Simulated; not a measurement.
For rock-salt SrTe, rVV10 (plane waves, PAW) gives:

```
Property                    Result
------------------  --------------
lattice constant a         6.711 Å
formation enthalpy  -1.770 eV/atom
```

Question: What does HSE06 (plane waves, PAW) give for the same quantities?

Answer: 
- lattice constant a: 6.695 Å (shrinks by 0.2 %)
- formation enthalpy: -1.957 eV/atom (moves by -0.187 eV/atom)

For comparison: lattice constant a 6.659 Å (measured, temperature not stated, no zero-point or thermal correction, sources range from 6.640 to 6.659; as tabulated in Roshan et al. (2021), arXiv:2110.13857).

Changes are worked out from the printed values.

Unless a cell is named, each level is at its own relaxed cell (rVV10 37.77, HSE06 37.51 Å³/atom).

Levels without +SOC leave out spin–orbit coupling, which shifts energies and cells of such heavy elements.

Caveats: hybrids on metals are sensitive to the k mesh and can open a false gap (HSE06). The program's density-functional and Hartree–Fock values are scalar-relativistic unless marked +SOC, with PAW data made under PBE.
